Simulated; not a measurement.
System: fcc Ni. Method: PBEsol (PAW).

Numerical settings: plane-wave cutoff 520 eV, 32×32×32 k mesh, Fermi–Dirac smearing of width 0.034 eV, spin-polarised with parallel moments, scalar-relativistic PAW data made under PBE.

Computed at the level's own relaxed cell.

Elastic tensor (GPa, Voigt notation, ions relaxed):

```
  326.5   183.7   183.7     0.0     0.0     0.0
  183.7   326.5   183.7     0.0     0.0     0.0
  183.7   183.7   326.5     0.0     0.0     0.0
    0.0     0.0     0.0   154.2     0.0     0.0
    0.0     0.0     0.0     0.0   154.2     0.0
    0.0     0.0     0.0     0.0     0.0   154.2
```

Worked from these constants: the tetragonal shear constant is C′ = (C11 − C12)/2 = 71.4 GPa against C44 = 154.2 GPa, so the tetragonal shear is the softer. The Zener ratio C44/C′ is 2.16 (1 for an isotropic solid), and the Cauchy pressure C12 − C44 is 29.5 GPa. With C11 + 2C12 = 693.9 GPa all three Born conditions hold; they don't test modes at the zone boundary.

Measured, for comparison: elastic constant C11 261 GPa, elastic constant C12 151 GPa, elastic constant C44 132 GPa (0 K, low-temperature values given for 0 K; zero-point effects included; as tabulated in Li et al. (2021), arXiv:2102.01972). Computed less measured: elastic constant C11 +25 %, elastic constant C12 +22 %, elastic constant C44 +17 %.

The computed numbers hold no vibrational or temperature effects.
